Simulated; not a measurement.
Task: KF (rock salt, Fm-3m) is relaxed with PBE (plane waves, PAW). What lattice parameters of the conventional cell result?

Result: a = 5.421 Å.

Task: Is it a metal or does it have a gap at this level?

Result: A gap of 5.96 eV, direct.

Measured, for comparison: gap (eV) 10.90 [temperature not stated; as given in David Koller, Peter Blaha, Fabien Tran, Journal of Physics Condensed Matter (2013), arXiv:1304.4470] against 5.96; a (Å) 5.311 [0 K or low temperature; as given in Klaus Doll, Hermann Stoll, Physical review. B, Condensed matter (1997), arXiv:cond-mat/9707218] against 5.421. The calculation is for a static lattice.

Symmetry was held in the PBE relaxation.

Potentials: the earlier of the program's two PAW sets.
